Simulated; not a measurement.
Li (bcc (W type), Im-3m) is relaxed with PBE in a plane-wave PAW code. What lattice parameters of the conventional cell result?

a = 3.435 Å.

Measured, for comparison: a (Å) 3.449 [static lattice; 0 K; as given in Gábor I. Csonka, John P. Perdew, Adrienn Ruzsinszky et al., Physical Review B (2009), arXiv:0903.4037] against 3.435. The calculation is for a static lattice.

The PBE relaxation kept the symmetry of its start.

Potentials: the later of the program's two PAW sets.
